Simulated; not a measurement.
Ladder of methods for the work function of the (100) face of fcc Ag

Reference value: 4.36 ± 0.05 eV (measured, temperature not stated, our sources range from 4.36 to 4.42; as tabulated in Patra et al. (2017), arXiv:1702.08515).

Q: What do LDA, PBE, PBEsol, r²SCAN, HSE06 give, and how far is each from the reference?

A: 
```csv
level (code),value (eV),difference (eV)
LDA,4.70,+0.34
PBE,4.26,-0.10
PBEsol,4.40,+0.040
r²SCAN,4.22,-0.14
HSE06,4.10,-0.26
```

Once the reference is moved by up to 0.10 eV (a margin picked here for doubts on the reference and the settings, and for temperature and zero-point motion) and values within 0.033 eV count as equal, the nearest can be PBEsol (+0.040 eV) or PBE (-0.10 eV). By the same margin the farthest can be LDA (+0.34 eV) or HSE06 (-0.26 eV).

Computed faces are unreconstructed. HSE06: exact exchange on metals is sensitive to the k mesh and can open a false gap. Values are at the level's own relaxed cell; HSE06 at the r²SCAN cell. The program's density-functional and Hartree–Fock values are scalar-relativistic unless marked +SOC, with PAW data made under PBE.

Differences are worked out from the printed values.

The program is a quantum-chemistry and plane-wave code.
